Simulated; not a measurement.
# AlS (doublet): correlated methods under varied settings at distance Al1–S2 = 6.736 Å

What do other methods and options give for AlS (doublet) at this geometry, and how long do they take?

Program: an electronic-structure code, Gaussian basis. Level of theory: the settings change from run to run. These are calculated values, not measurements.

28 further runs of the same task are left out: 2 for a known fault of the program, 25 that didn't finish, 1 set aside as unsound or not needed.

## (1) The system

The geometry derives from a PBE0/def2-TZVP stationary point (not a proven minimum). One bond is set to the value named and the two fragments are kept rigid.

2 atoms, charge 0, spin multiplicity 2.

Atoms are counted from 1 here; the program's logs count them from 0.

No contacts short enough for the rule that draws bonds.

## (2) MP2 on UHF/6-31G

in.yaml

```yaml
crystal:
  periodic: [false, false, false]
  atoms:
    - {symbol: Al, position_ang: [0.000000, 0.000000, 0.000000]}
    - {symbol: S, position_ang: [0.000000, 0.000000, 6.736000]}
basis:
  gaussian: {orbitals: 6-31G}
magnetization: {spin_polarized: true, initial_magnetization: 1}
correlation: {method: mp2, electrons: outside_noble_gas}
accuracy: high
```

On the command line:

```
$ dft run in.yaml --threads 1 --pin off --events-out ev --progress --plain --max-ram 2393MiB
```

Output (excerpt; [...] marks lines left out):

```text
Functional definition: HF
  name "HF"
  cite "Fock, Z. Phys. 61, 126 (1930) doi:10.1007/BF01340294"
  parent pbe
[...]
470 factors; integrals over basis functions are off by at most 3.1e-9 eV
[...]
mean field -17396.93941683 eV, -639.3257314995 hartree, gradient 3.0e-8 eV, S^2 1.751206; 28 other end points of the search recorded, 0 dependent functions left out
10 core orbitals not correlated: weight in the atoms' cores, before any rotation towards them, 1.000 or more for the frozen orbitals, at most 0.000 for the correlated occupied ones
reference -17396.93941683 eV, -639.3257314995 hartree; 5, 4 occupied and 11, 12 virtual orbitals, 470 factors
second order -0.94253326 eV of doubles, -0.00000000 eV of singles
Total energy: -17397.88195010 eV, -639.3603689581 hartree
```

Wall time 2.8 s (1 thread of INTEL XEON PLATINUM 8581C at 2.10GHz, shared host).

From the report: ⟨S²⟩ of the determinant 1.751 (pure doublet: 0.75). The determinant is far from a pure spin state, so its energy mixes those of several spin states (harmless only where they are near-degenerate, as at dissociation).

## (3) MRCISD+Q(3,5)/6-31G

in.yaml

```yaml
crystal:
  periodic: [false, false, false]
  atoms:
    - {symbol: Al, position_ang: [0.000000, 0.000000, 0.000000]}
    - {symbol: S, position_ang: [0.000000, 0.000000, 6.736000]}
basis:
  gaussian: {orbitals: 6-31G}
magnetization: {spin_polarized: false, initial_magnetization: 1}
correlation: {method: fic_mrcisd_q, electrons: all, active_space: {window: {electrons: 3, orbitals: 5}, states: [{multiplicity: 2, weights: [1, 1, 1, 0.5]}, {multiplicity: 4, weights: [1]}]}}
```

Same command.

Output:

```text
Functional definition: HF
  name "HF"
  cite "Fock, Z. Phys. 61, 126 (1930) doi:10.1007/BF01340294"
  parent pbe
  exchange = exact_x
  correlation = 0
466 factors; integrals over basis functions are off by at most 4.4e-8 eV
mean field evaluation 1: about -17393.3491 eV, gradient 1.3e1 eV
mean field evaluation 2: about -17393.3491 eV, gradient 1.3e1 eV
mean field evaluation 4: about -17393.7476 eV, gradient 9.2e0 eV
mean field evaluation 8: about -17394.3923 eV, gradient 9.0e0 eV
mean field evaluation 16: about -17394.7637 eV, gradient 5.5e-6 eV
mean field evaluation 32: about -17394.7715 eV, gradient 2.2e-4 eV
mean field evaluation 64: about -17394.7540 eV, gradient 3.1e-4 eV
mean field evaluation 96: about -17394.7550 eV, gradient 9.8e-2 eV
mean field evaluation 128: about -17394.7641 eV, gradient 5.2e-2 eV
mean field evaluation 160: about -17394.7698 eV, gradient 8.4e-2 eV
mean field evaluation 192: about -17394.7722 eV, gradient 4.1e-2 eV
mean field evaluation 224: about -17394.7653 eV, gradient 7.3e-2 eV
mean field evaluation 256: about -17394.2552 eV, gradient 3.7e-3 eV
mean field evaluation 288: about -17394.3400 eV, gradient 2.2e-1 eV
mean field evaluation 320: about -17394.7715 eV, gradient 1.5e-1 eV
mean field evaluation 352: about -17394.7610 eV, gradient 3.7e-7 eV
mean field evaluation 384: about -17394.3632 eV, gradient 4.1e-6 eV
mean field -17394.77153444 eV, -639.2460632910 hartree, gradient 4.1e-6 eV, S^2 0.750000; 23 other end points of the search recorded, 0 dependent functions left out
[... 1 line left out ...]
state -17396.92886616 eV, -639.3253437695 hartree
state -17396.92855023 eV, -639.3253321594 hartree
state -17396.91953148 eV, -639.3250007264 hartree
state -17395.46593322 eV, -639.2715819754 hartree
contracted CI cycle   1: correlation 0.00000000 eV, 0.0000000000 hartree, residual 9.32e0 eV
contracted CI cycle   2: correlation -1.40901114 eV, -0.0517802042 hartree, residual 2.99e0 eV
contracted CI cycle   3: correlation -1.51443649 eV, -0.0556545144 hartree, residual 1.00e0 eV
contracted CI cycle   4: correlation -1.52769475 eV, -0.0561417467 hartree, residual 2.25e-1 eV
contracted CI cycle   5: correlation -1.52844603 eV, -0.0561693555 hartree, residual 3.94e-2 eV
contracted CI cycle   6: correlation -1.52846733 eV, -0.0561701384 hartree, residual 1.30e-2 eV
contracted CI cycle   7: correlation -1.52846886 eV, -0.0561701946 hartree, residual 3.63e-3 eV
contracted CI cycle   8: correlation -1.52846925 eV, -0.0561702088 hartree, residual 2.42e-3 eV
state -17396.92886616 eV, -639.3253437695 hartree; corrected -17398.55052520 eV, -639.3849386399 hartree
contracted CI cycle   1: correlation 0.00000000 eV, 0.0000000000 hartree, residual 9.32e0 eV
contracted CI cycle   2: correlation -1.40933200 eV, -0.0517919959 hartree, residual 2.99e0 eV
contracted CI cycle   3: correlation -1.51473978 eV, -0.0556656601 hartree, residual 1.00e0 eV
contracted CI cycle   4: correlation -1.52800036 eV, -0.0561529776 hartree, residual 2.25e-1 eV
contracted CI cycle   5: correlation -1.52875204 eV, -0.0561806011 hartree, residual 3.94e-2 eV
contracted CI cycle   6: correlation -1.52877335 eV, -0.0561813843 hartree, residual 1.30e-2 eV
contracted CI cycle   7: correlation -1.52877488 eV, -0.0561814406 hartree, residual 3.64e-3 eV
contracted CI cycle   8: correlation -1.52877527 eV, -0.0561814548 hartree, residual 2.43e-3 eV
state -17396.92855023 eV, -639.3253321594 hartree; corrected -17398.55053739 eV, -639.3849390880 hartree
contracted CI cycle   1: correlation 0.00000000 eV, 0.0000000000 hartree, residual 9.32e0 eV
contracted CI cycle   2: correlation -1.40898323 eV, -0.0517791787 hartree, residual 2.99e0 eV
contracted CI cycle   3: correlation -1.51443612 eV, -0.0556545010 hartree, residual 1.00e0 eV
contracted CI cycle   4: correlation -1.52770457 eV, -0.0561421075 hartree, residual 2.26e-1 eV
contracted CI cycle   5: correlation -1.52845823 eV, -0.0561698039 hartree, residual 3.94e-2 eV
[... 189 lines left out ...]
contracted CI cycle   5: correlation -1.52881006 eV, -0.0561827333 hartree, residual 3.94e-2 eV
contracted CI cycle   6: correlation -1.52883144 eV, -0.0561835193 hartree, residual 1.29e-2 eV
contracted CI cycle   7: correlation -1.52883300 eV, -0.0561835766 hartree, residual 3.53e-3 eV
contracted CI cycle   8: correlation -1.52883341 eV, -0.0561835916 hartree, residual 2.32e-3 eV
state -17396.92935414 eV, -639.3253617025 hartree; corrected -17398.55142662 eV, -639.3849717666 hartree
contracted CI cycle   1: correlation 0.00000000 eV, 0.0000000000 hartree, residual 9.32e0 eV
contracted CI cycle   2: correlation -1.40914555 eV, -0.0517851437 hartree, residual 2.99e0 eV
contracted CI cycle   3: correlation -1.51454973 eV, -0.0556586761 hartree, residual 1.00e0 eV
contracted CI cycle   4: correlation -1.52780678 eV, -0.0561458634 hartree, residual 2.25e-1 eV
contracted CI cycle   5: correlation -1.52855848 eV, -0.0561734879 hartree, residual 3.93e-2 eV
contracted CI cycle   6: correlation -1.52857943 eV, -0.0561742581 hartree, residual 1.25e-2 eV
contracted CI cycle   7: correlation -1.52858072 eV, -0.0561743054 hartree, residual 2.32e-3 eV
state -17396.92458903 eV, -639.3251865879 hartree; corrected -17398.54634715 eV, -639.3847850995 hartree
contracted CI cycle   1: correlation 0.00000000 eV, 0.0000000000 hartree, residual 9.32e0 eV
contracted CI cycle   2: correlation -1.40908791 eV, -0.0517830257 hartree, residual 2.99e0 eV
contracted CI cycle   3: correlation -1.51449509 eV, -0.0556566681 hartree, residual 1.00e0 eV
contracted CI cycle   4: correlation -1.52775339 eV, -0.0561439016 hartree, residual 2.25e-1 eV
contracted CI cycle   5: correlation -1.52850603 eV, -0.0561715605 hartree, residual 3.94e-2 eV
contracted CI cycle   6: correlation -1.52852732 eV, -0.0561723429 hartree, residual 1.28e-2 eV
contracted CI cycle   7: correlation -1.52852882 eV, -0.0561723982 hartree, residual 3.06e-3 eV
contracted CI cycle   8: correlation -1.52852913 eV, -0.0561724095 hartree, residual 1.92e-3 eV
state -17396.92314011 eV, -639.3251333409 hartree; corrected -17398.54484412 eV, -639.3847298640 hartree
contracted CI cycle   1: correlation 0.00000000 eV, 0.0000000000 hartree, residual 9.41e0 eV
contracted CI cycle   2: correlation -1.44648311 eV, -0.0531572738 hartree, residual 2.99e0 eV
contracted CI cycle   3: correlation -1.55250663 eV, -0.0570535662 hartree, residual 1.02e0 eV
contracted CI cycle   4: correlation -1.56570001 eV, -0.0575384141 hartree, residual 2.16e-1 eV
contracted CI cycle   5: correlation -1.56643746 eV, -0.0575655147 hartree, residual 4.51e-2 eV
contracted CI cycle   6: correlation -1.56646527 eV, -0.0575665369 hartree, residual 1.43e-2 eV
contracted CI cycle   7: correlation -1.56646727 eV, -0.0575666103 hartree, residual 4.53e-3 eV
contracted CI cycle   8: correlation -1.56646795 eV, -0.0575666352 hartree, residual 3.57e-3 eV
contracted CI cycle   9: correlation -1.56646871 eV, -0.0575666633 hartree, residual 4.53e-3 eV
contracted CI cycle  10: correlation -1.56646921 eV, -0.0575666815 hartree, residual 2.02e-3 eV
state -17395.46604380 eV, -639.2715860391 hartree; corrected -17397.12975741 eV, -639.3327263867 hartree
state -17396.92841280 eV, -639.3253271087 hartree
contracted CI cycle   1: correlation 0.00000000 eV, 0.0000000000 hartree, residual 9.32e0 eV
contracted CI cycle   2: correlation -1.40899769 eV, -0.0517797102 hartree, residual 2.99e0 eV
contracted CI cycle   3: correlation -1.51444585 eV, -0.0556548586 hartree, residual 1.00e0 eV
contracted CI cycle   4: correlation -1.52770422 eV, -0.0561420947 hartree, residual 2.25e-1 eV
contracted CI cycle   5: correlation -1.52845499 eV, -0.0561696849 hartree, residual 3.93e-2 eV
contracted CI cycle   6: correlation -1.52847621 eV, -0.0561704648 hartree, residual 1.29e-2 eV
contracted CI cycle   7: correlation -1.52847769 eV, -0.0561705192 hartree, residual 3.47e-3 eV
contracted CI cycle   8: correlation -1.52847804 eV, -0.0561705317 hartree, residual 2.26e-3 eV
state -17396.92841280 eV, -639.3253271087 hartree; corrected -17398.55007359 eV, -639.3849220436 hartree
state -17396.92935414 eV, -639.3253617025 hartree; corrected -17398.55142662 eV, -639.3849717666 hartree
state -17396.92458903 eV, -639.3251865879 hartree; corrected -17398.54634715 eV, -639.3847850995 hartree
state -17396.92314011 eV, -639.3251333409 hartree; corrected -17398.54484412 eV, -639.3847298640 hartree
state -17395.46604380 eV, -639.2715860391 hartree; corrected -17397.12975741 eV, -639.3327263867 hartree
state -17396.92841280 eV, -639.3253271087 hartree; corrected -17398.55007359 eV, -639.3849220436 hartree
WARN: the results are in doubt because another end's mean lies 0.000 eV lower, and its corrected mean 0.000 eV higher
Total energy: -17398.39057115 eV, -639.3790604371 hartree
In doubt: another end's mean lies 0.000 eV lower, and its corrected mean 0.000 eV higher
```

It took 15 s on 1 thread of INTEL XEON PLATINUM 8581C at 2.10GHz, shared host.

From the report: 24 determinants; active occupations (of the averaged states) 1.00, 1.00, 0.56, 0.22, 0.22. The program marks this result as in doubt; its last lines say why.

## (4) BCCD on ROHF/6-31G

in.yaml

```yaml
crystal:
  periodic: [false, false, false]
  atoms:
    - {symbol: Al, position_ang: [0.000000, 0.000000, 0.000000]}
    - {symbol: S, position_ang: [0.000000, 0.000000, 6.736000]}
basis:
  gaussian: {orbitals: 6-31G}
magnetization: {spin_polarized: false, initial_magnetization: 1}
correlation: {method: bccd, electrons: outside_noble_gas}
scf: {omitted_lower_state_checks: [cluster_reference]}
```

The command is unchanged.

Output (excerpt; [...] marks lines left out):

```text
Functional definition: HF
  name "HF"
  cite "Fock, Z. Phys. 61, 126 (1930) doi:10.1007/BF01340294"
  parent pbe
[...]
278 factors; integrals over basis functions are off by at most 2.1e-4 eV
[...]
mean field -17394.77153098 eV, -639.2460631640 hartree, gradient 3.0e-9 eV, S^2 0.750000; 26 other end points of the search recorded, 0 dependent functions left out
10 core orbitals not correlated: weight in the atoms' cores, before any rotation towards them, 1.000 or more for the frozen orbitals, at most 0.000 for the correlated occupied ones
reference -17394.77153098 eV, -639.2460631640 hartree; 5, 4 occupied and 11, 12 virtual orbitals, 278 factors
second order -1.22872294 eV of doubles, -0.00023454 eV of singles
cycle   1  -1.62540059 eV  change   -4.0e-1 eV  update   7.4e-2
[...]
cycle  42  -2.06709439 eV  change   -1.5e-7 eV  update   4.3e-6
WARN: in the space of 8 natural orbitals, full CI finds another state of this spin 1.431 eV below this run's state, or below the method's energy where it doesn't find this run's state
Total energy: -17396.83862537 eV, -639.3220274816 hartree
Checks for a lower state left out: cluster_reference
```

It took 2.1 s on 1 thread of INTEL XEON PLATINUM 8581C at 2.10GHz, shared host.

From the report: correlation -2.0671 eV; largest double amplitude 0.36. The report marks this result as in doubt.

(Part 1 of 2 ends here.)

Hardware for the timed runs behind this: one thread of Intel Xeon Platinum 8581C. The machines were shared with other jobs. The program was a development build.
